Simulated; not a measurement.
**SiH3 (doublet): one geometry, many settings at distance H1–H2 along a hydrogen transfer = 0.928 Å**

Aim: run SiH3 (doublet) at one geometry under a spread of methods and options, and see what each costs and gives.

The runs use an electronic-structure code, Gaussian basis; the settings change from run to run.

6 further runs of the same task are left out: 5 that didn't finish, 1 set aside as unsound or not needed.

## (1) The geometry

The geometry derives from fragments relaxed apart (PBE0/def2-TZVP) and kept rigid, so it is no stationary point. A hydrogen atom is moved between rigid fragments.

4 atoms, charge 0, spin multiplicity 2.

Atoms are counted from 1 here; the program's logs count them from 0.

Bond lengths: Si3–H4 1.532 Å.

## (2) CASCI(7,5)/6-31G

Contents of in.yaml:

```yaml
crystal:
  periodic: [false, false, false]
  atoms:
    - {symbol: H, position_ang: [-2.683917, 0.047936, 0.000000]}
    - {symbol: H, position_ang: [-1.755917, 0.047936, 0.000000]}
    - {symbol: Si, position_ang: [0.140083, 0.047936, 0.000000]}
    - {symbol: H, position_ang: [0.536518, -1.431577, 0.000000]}
basis:
  gaussian: {orbitals: 6-31G}
magnetization: {spin_polarized: false, initial_magnetization: 1}
correlation: {active_space: {window: {electrons: 7, orbitals: 5}, fixed_orbitals: true}}
```

On the command line:

```
dft run in.yaml --threads 1 --pin off --events-out ev --progress --plain --max-ram 2393MiB
```

What it wrote:

```text
Functional definition: HF
  name "HF"
  cite "Fock, Z. Phys. 61, 126 (1930) doi:10.1007/BF01340294"
  parent pbe
  exchange = exact_x
  correlation = 0
236 factors; integrals over basis functions are off by at most 7.1e-4 eV
mean field evaluation 1: about -7904.0678 eV, gradient 7.3e0 eV
mean field evaluation 2: about -7904.0673 eV, gradient 7.3e0 eV
mean field evaluation 4: about -7904.4577 eV, gradient 3.1e-1 eV
mean field evaluation 8: about -7904.4588 eV, gradient 1.1e-4 eV
mean field evaluation 16: about -7904.0476 eV, gradient 5.4e-5 eV
mean field evaluation 32: about -7904.0475 eV, gradient 1.5e-2 eV
mean field -7904.45875099 eV, -290.4835012644 hartree, gradient 1.8e-6 eV, S^2 0.750000; 6 other end points of the search recorded, 0 dependent functions left out
reference -7904.45875099 eV, -290.4835012644 hartree; 9, 8 occupied and 10, 11 virtual orbitals, 236 factors
state -7904.70402815 eV, -290.4925150335 hartree
Total energy: -7904.70402815 eV, -290.4925150335 hartree
```

Run time: 0.12 s. Hardware: 1 thread of Arm Neoverse V2, shared host.

From the report: 22 determinants; active occupations 2.00, 2.00, 1.97, 1.00, 0.03.

## (3) CCSD on UHF/6-31G

Changes to in.yaml since step 2:

```diff
@@ -9,3 +9,5 @@
   gaussian: {orbitals: 6-31G}
-magnetization: {spin_polarized: false, initial_magnetization: 1}
-correlation: {active_space: {window: {electrons: 7, orbitals: 5}, fixed_orbitals: true}}
+magnetization: {spin_polarized: true, initial_magnetization: 1}
+hamiltonian: {pseudopotentials: {relativity: none}}
+correlation: {method: ccsd, electrons: outside_noble_gas}
+scf: {omitted_lower_state_checks: [cluster_reference]}
```

Launched as before.

What it wrote:

```text
Functional definition: HF
  name "HF"
  cite "Fock, Z. Phys. 61, 126 (1930) doi:10.1007/BF01340294"
  parent pbe
  exchange = exact_x
  correlation = 0
these checks for a lower state are left out or cut short: cluster_reference
236 factors; integrals over basis functions are off by at most 7.1e-4 eV
mean field evaluation 1: about -7904.0814 eV, gradient 5.5e0 eV
mean field evaluation 2: about -7904.0812 eV, gradient 5.5e0 eV
mean field evaluation 4: about -7904.4910 eV, gradient 3.7e-1 eV
mean field evaluation 8: about -7904.5022 eV, gradient 1.2e-2 eV
mean field evaluation 16: about -7904.1947 eV, gradient 2.2e-2 eV
mean field evaluation 32: about -7904.4890 eV, gradient 1.7e-1 eV
mean field -7904.50217829 eV, -290.4850971881 hartree, gradient 9.2e-7 eV, S^2 0.805037; 8 other end points of the search recorded, 0 dependent functions left out
5 core orbitals not correlated: weight in the atoms' cores, before any rotation towards them, 1.000 or more for the frozen orbitals, at most 0.000 for the correlated occupied ones
reference -7904.50217829 eV, -290.4850971881 hartree; 4, 3 occupied and 10, 11 virtual orbitals, 236 factors
second order -1.40839351 eV of doubles, -0.00000000 eV of singles
cycle   1  -1.81602311 eV  change   -4.1e-1 eV  update   6.3e-2
cycle   2  -2.06339956 eV  change   -2.5e-1 eV  update   3.1e-2
cycle   3  -2.08167858 eV  change   -1.8e-2 eV  update   1.3e-2
cycle   4  -2.09110605 eV  change   -9.4e-3 eV  update   8.0e-3
cycle   5  -2.09407707 eV  change   -3.0e-3 eV  update   5.1e-3
cycle   6  -2.09437724 eV  change   -3.0e-4 eV  update   3.1e-3
cycle   7  -2.09712818 eV  change   -2.8e-3 eV  update   1.6e-3
cycle   8  -2.09693270 eV  change    2.0e-4 eV  update   7.5e-4
cycle   9  -2.09675823 eV  change    1.7e-4 eV  update   3.9e-4
cycle  10  -2.09702590 eV  change   -2.7e-4 eV  update   1.7e-4
cycle  11  -2.09709061 eV  change   -6.5e-5 eV  update   7.6e-5
cycle  12  -2.09706994 eV  change    2.1e-5 eV  update   3.0e-5
cycle  13  -2.09704240 eV  change    2.8e-5 eV  update   1.3e-5
cycle  14  -2.09705154 eV  change   -9.1e-6 eV  update   6.2e-6
cycle  15  -2.09705342 eV  change   -1.9e-6 eV  update   2.2e-6
Total energy: -7906.59923170 eV, -290.5621624797 hartree
Checks for a lower state left out: cluster_reference
```

It took 0.3 s on 1 thread of Arm Neoverse V2, shared host.

From the report: ⟨S²⟩ of the determinant 0.805 (pure doublet: 0.75); correlation -2.0971 eV; T1 0.030; largest double amplitude 0.10.

## (4) NEVPT4(SD)(3,8)/6-31G

Contents of in.yaml:

```yaml
crystal:
  periodic: [false, false, false]
  atoms:
    - {symbol: H, position_ang: [-2.683917, 0.047936, 0.000000]}
    - {symbol: H, position_ang: [-1.755917, 0.047936, 0.000000]}
    - {symbol: Si, position_ang: [0.140083, 0.047936, 0.000000]}
    - {symbol: H, position_ang: [0.536518, -1.431577, 0.000000]}
basis:
  gaussian: {orbitals: 6-31G}
magnetization: {spin_polarized: false, initial_magnetization: 1}
correlation: {method: fic_nevpt4_sd, electrons: outside_noble_gas, active_space: {window: {electrons: 3, orbitals: 8}, states: [{multiplicity: 2, weights: [1, 0.5]}]}}
scf: {lower_state_search: off}
```

Launched as before.

What it wrote:

```text
Functional definition: HF
  name "HF"
  cite "Fock, Z. Phys. 61, 126 (1930) doi:10.1007/BF01340294"
  parent pbe
  exchange = exact_x
  correlation = 0
these checks for a lower state are left out or cut short: stability, starts, cluster_reference, orbital_swaps, neighbouring_geometries, increment
388 factors; integrals over basis functions are off by at most 1.1e-7 eV
mean field evaluation 1: about -7904.0677 eV, gradient 7.3e0 eV
mean field evaluation 2: about -7904.0673 eV, gradient 7.3e0 eV
mean field evaluation 4: about -7904.4578 eV, gradient 3.2e-1 eV
mean field evaluation 8: about -7904.4588 eV, gradient 1.1e-4 eV
mean field -7904.45879012 eV, -290.4835027023 hartree, gradient 1.8e-6 eV, S^2 0.750000; 0 other end points of the search recorded, 0 dependent functions left out
reference -7904.45879012 eV, -290.4835027023 hartree; 9, 8 occupied and 10, 11 virtual orbitals, 388 factors
state -7905.05478606 eV, -290.5054051491 hartree
state -7904.67949377 eV, -290.4916134120 hartree
state -7905.05478606 eV, -290.5054051491 hartree; corrected -7906.52054020 eV, -290.5592706201 hartree
state -7904.67949377 eV, -290.4916134120 hartree; corrected -7906.14258869 eV, -290.5453811584 hartree
Total energy: -7906.39455636 eV, -290.5546407995 hartree
Checks for a lower state left out: stability, starts, cluster_reference, orbital_swaps, neighbouring_geometries, increment
```

Wall time 0.96 s (1 thread of Arm Neoverse V2, shared host).

From the report: 104 determinants; active occupations (of the averaged states) 1.94, 0.68, 0.36, 0.01, 0.01, 0.00, 0.00, 0.00.

## (5) CCSD on UHF/cc-pVDZ

Contents of in.yaml:

```yaml
crystal:
  periodic: [false, false, false]
  atoms:
    - {symbol: H, position_ang: [-2.683917, 0.047936, 0.000000]}
    - {symbol: H, position_ang: [-1.755917, 0.047936, 0.000000]}
    - {symbol: Si, position_ang: [0.140083, 0.047936, 0.000000]}
    - {symbol: H, position_ang: [0.536518, -1.431577, 0.000000]}
basis:
  gaussian: {orbitals: cc-pVDZ}
magnetization: {spin_polarized: true, initial_magnetization: 1}
correlation: {method: ccsd, electrons: valence, diis_vectors: 2}
scf: {lower_state_search: light}
```

Same command.

What it wrote:

```text
Functional definition: HF
  name "HF"
  cite "Fock, Z. Phys. 61, 126 (1930) doi:10.1007/BF01340294"
  parent pbe
  exchange = exact_x
  correlation = 0
315 factors; integrals over basis functions are off by at most 1.6e-3 eV
mean field evaluation 1: about -7905.0538 eV, gradient 6.4e0 eV
mean field evaluation 2: about -7905.0629 eV, gradient 6.4e0 eV
mean field evaluation 4: about -7905.6208 eV, gradient 4.8e-1 eV
mean field evaluation 8: about -7905.6268 eV, gradient 4.4e-2 eV
mean field evaluation 16: about -7905.6280 eV, gradient 2.1e-6 eV
mean field evaluation 32: about -7905.6267 eV, gradient 1.6e-2 eV
mean field evaluation 64: about -7905.3821 eV, gradient 4.2e-1 eV
mean field evaluation 96: about -7905.6263 eV, gradient 3.7e-2 eV
mean field evaluation 128: about -7901.5456 eV, gradient 1.0e1 eV
mean field evaluation 160: about -7903.1769 eV, gradient 1.5e0 eV
mean field evaluation 192: about -7904.7550 eV, gradient 6.3e0 eV
mean field evaluation 224: about -7903.3775 eV, gradient 3.1e-4 eV
mean field evaluation 256: about -7903.1132 eV, gradient 9.0e-4 eV
mean field evaluation 288: about -7905.6257 eV, gradient 2.0e-2 eV
mean field evaluation 320: about -7904.0095 eV, gradient 2.9e0 eV
mean field evaluation 352: about -7903.1132 eV, gradient 7.1e-4 eV
mean field -7905.62801257 eV, -290.5264708347 hartree, gradient 2.4e-6 eV, S^2 0.803219; 13 other end points of the search recorded, 0 dependent functions left out
determinant -7905.62801257 eV, -290.5264708347 hartree, with singles and doubles -7909.24132841 eV, -290.6592577427 hartree
determinant -7905.35970581 eV, -290.5166107433 hartree, with singles and doubles -7908.93963444 eV, -290.6481706937 hartree
determinant -7903.37749632 eV, -290.4437658879 hartree, with singles and doubles -7906.84910502 eV, -290.5713451545 hartree
determinant -7903.25731576 eV, -290.4393493340 hartree, with singles and doubles -7906.67465186 eV, -290.5649341194 hartree
determinant -7903.11322381 eV, -290.4340540525 hartree, with singles and doubles -7906.51797468 eV, -290.5591763391 hartree
determinant -7902.28143809 eV, -290.4034864911 hartree, with singles and doubles -7905.92796681 eV, -290.5374939498 hartree
determinant -7905.62801257 eV, -290.5264708347 hartree, with singles and doubles -7909.24334536 eV, -290.6593318644 hartree
determinant -7905.35970581 eV, -290.5166107433 hartree, with singles and doubles -7908.93954014 eV, -290.6481672283 hartree
5 core orbitals not correlated: weight in the atoms' cores, before any rotation towards them, 1.000 or more for the frozen orbitals, at most 0.000 for the correlated occupied ones
reference -7905.62801257 eV, -290.5264708347 hartree; 4, 3 occupied and 24, 25 virtual orbitals, 315 factors
second order -2.69510848 eV of doubles, -0.00000000 eV of singles
cycle   1  -3.61533427 eV  change   -1.5e-6 eV  update   2.5e-6
Total energy: -7909.24334684 eV, -290.6593319186 hartree
```

It took 1.2 s on 1 thread of Arm Neoverse V2, shared host.

From the report: ⟨S²⟩ of the determinant 0.803 (pure doublet: 0.75); correlation -3.6153 eV; T1 0.029; largest double amplitude 0.09.

## (6) HF/6-31++G**

Contents of in.yaml:

```yaml
crystal:
  periodic: [false, false, false]
  atoms:
    - {symbol: H, position_ang: [-2.683917, 0.047936, 0.000000]}
    - {symbol: H, position_ang: [-1.755917, 0.047936, 0.000000]}
    - {symbol: Si, position_ang: [0.140083, 0.047936, 0.000000]}
    - {symbol: H, position_ang: [0.536518, -1.431577, 0.000000]}
basis:
  gaussian: {orbitals: "6-31++G**"}
magnetization: {spin_polarized: false, initial_magnetization: 1}
hamiltonian: {xc: hf}
output: {orbitals: {seedname: orbitals}}
```

The command is unchanged.

What it wrote:

```text
Functional definition: HF
  name "HF"
  cite "Fock, Z. Phys. 61, 126 (1930) doi:10.1007/BF01340294"
  parent pbe
  exchange = exact_x
  correlation = 0
363 factors; integrals over basis functions are off by at most 1.2e-3 eV
mean field evaluation 1: about -7904.5294 eV, gradient 8.1e0 eV
mean field evaluation 2: about -7904.5391 eV, gradient 8.1e0 eV
mean field evaluation 4: about -7905.0784 eV, gradient 4.7e-1 eV
mean field evaluation 8: about -7905.0804 eV, gradient 3.9e-4 eV
mean field evaluation 16: about -7904.9215 eV, gradient 4.7e-1 eV
mean field evaluation 32: about -7904.8901 eV, gradient 1.6e0 eV
mean field -7905.08042193 eV, -290.5063472499 hartree, gradient 1.3e-5 eV, S^2 0.750000; 2 other end points of the search recorded, 0 dependent functions left out
reference -7905.08042193 eV, -290.5063472499 hartree; 9, 8 occupied and 32, 33 virtual orbitals, 363 factors
Total energy: -7905.08042193 eV, -290.5063472499 hartree
```

It took 0.24 s on 1 thread of Arm Neoverse V2, shared host.

## (7) CCSDT on ROHF/def2-SVP

Changes to in.yaml since step 6:

```diff
@@ -8,5 +8,5 @@
 basis:
-  gaussian: {orbitals: "6-31++G**"}
+  gaussian: {orbitals: def2-SVP}
 magnetization: {spin_polarized: false, initial_magnetization: 1}
-hamiltonian: {xc: hf}
-output: {orbitals: {seedname: orbitals}}
+correlation: {method: ccsdt, electrons: outside_noble_gas}
+output: {forces: true}
```

Same command.

What it wrote:

```text
Functional definition: HF
  name "HF"
  cite "Fock, Z. Phys. 61, 126 (1930) doi:10.1007/BF01340294"
  parent pbe
  exchange = exact_x
  correlation = 0
502 factors; integrals over basis functions are off by at most 1.9e-7 eV
mean field evaluation 1: about -7902.4859 eV, gradient 8.0e0 eV
mean field evaluation 2: about -7902.4858 eV, gradient 8.0e0 eV
mean field evaluation 4: about -7902.9217 eV, gradient 4.0e-1 eV
mean field evaluation 8: about -7902.9233 eV, gradient 1.0e-6 eV
mean field evaluation 16: about -7902.5693 eV, gradient 3.5e-1 eV
mean field evaluation 32: about -7902.8911 eV, gradient 6.8e-1 eV
mean field evaluation 64: about -7899.4321 eV, gradient 2.9e-3 eV
mean field evaluation 96: about -7902.9233 eV, gradient 2.6e-4 eV
mean field -7902.92334572 eV, -290.4270761613 hartree, gradient 1.5e-6 eV, S^2 0.750000; 7 other end points of the search recorded, 0 dependent functions left out
mean field evaluation 128: about -7903.0413 eV, gradient 5.7e-3 eV
determinant -7902.92334572 eV, -290.4270761613 hartree, with singles and doubles -7906.58128171 eV, -290.5615028297 hartree
determinant -7902.57135709 eV, -290.4141408178 hartree, with singles and doubles -7906.28646979 eV, -290.5506686915 hartree
determinant -7899.43210886 eV, -290.2987755732 hartree, with singles and doubles -7903.21358186 eV, -290.4377421427 hartree
determinant -7902.92334572 eV, -290.4270761613 hartree, with singles and doubles -7906.58089465 eV, -290.5614886054 hartree
determinant -7902.57135709 eV, -290.4141408178 hartree, with singles and doubles -7906.28636921 eV, -290.5506649952 hartree
mean field evaluation 160: about -7902.9233 eV, gradient 2.0e-2 eV
5 core orbitals not correlated: weight in the atoms' cores, before any rotation towards them, 1.000 or more for the frozen orbitals, at most 0.000 for the correlated occupied ones
reference -7902.92334572 eV, -290.4270761613 hartree; 4, 3 occupied and 24, 25 virtual orbitals, 502 factors
second order -2.72217622 eV of doubles, -0.06407789 eV of singles
cycle   1  -3.37940377 eV  change   -5.9e-1 eV  update   7.0e-2
cycle   2  -3.71663662 eV  change   -3.4e-1 eV  update   3.2e-2
cycle   3  -3.74200962 eV  change   -2.5e-2 eV  update   1.1e-2
cycle   4  -3.74992191 eV  change   -7.9e-3 eV  update   6.1e-3
cycle   5  -3.75068328 eV  change   -7.6e-4 eV  update   2.7e-3
cycle   6  -3.74972870 eV  change    9.5e-4 eV  update   1.4e-3
cycle   7  -3.75042697 eV  change   -7.0e-4 eV  update   7.5e-4
cycle   8  -3.75072848 eV  change   -3.0e-4 eV  update   4.3e-4
cycle   9  -3.75051276 eV  change    2.2e-4 eV  update   2.9e-4
cycle  10  -3.75045333 eV  change    5.9e-5 eV  update   2.1e-4
cycle  11  -3.75058655 eV  change   -1.3e-4 eV  update   1.4e-4
cycle  12  -3.75064812 eV  change   -6.2e-5 eV  update   9.3e-5
cycle  13  -3.75064797 eV  change    1.4e-7 eV  update   5.5e-5
cycle  14  -3.75058078 eV  change    6.7e-5 eV  update   2.6e-5
cycle  15  -3.75056344 eV  change    1.7e-5 eV  update   1.2e-5
cycle  16  -3.75056896 eV  change   -5.5e-6 eV  update   6.6e-6
cycle  17  -3.75057357 eV  change   -4.6e-6 eV  update   3.6e-6
cycle  18  -3.75057365 eV  change   -8.2e-8 eV  update   1.9e-6
cycle  19  -3.75057210 eV  change    1.6e-6 eV  update   1.1e-6
cycle  20  -3.75057160 eV  change    5.0e-7 eV  update   6.6e-7
cycle  21  -3.75057178 eV  change   -1.8e-7 eV  update   3.5e-7
cycle  22  -3.75057177 eV  change    1.3e-8 eV  update   2.0e-7
cycle  23  -3.75057170 eV  change    6.7e-8 eV  update   1.4e-7
the calculation of the forces begins
Total energy: -7906.67391742 eV, -290.5649071291 hartree
Atom 0 at    -2.683917     0.047936     0.000000 Å, force     2.950295    -0.214216     0.000000 eV/Å
Atom 1 at    -1.755917     0.047936     0.000000 Å, force    -3.547562     0.146787     0.000000 eV/Å
Atom 2 at     0.140083     0.047936     0.000000 Å, force     0.813179     0.085570     0.000000 eV/Å
Atom 3 at     0.536518    -1.431577     0.000000 Å, force    -0.215913    -0.018141     0.000000 eV/Å
Dipole moment:    -0.160624    -0.024795     0.000000 e Å
```

It took 11 s on 1 thread of Arm Neoverse V2, shared host.

From the report: correlation -3.7506 eV; T1 0.021; largest double amplitude 0.10.

(Part 1 of 2 ends here.)
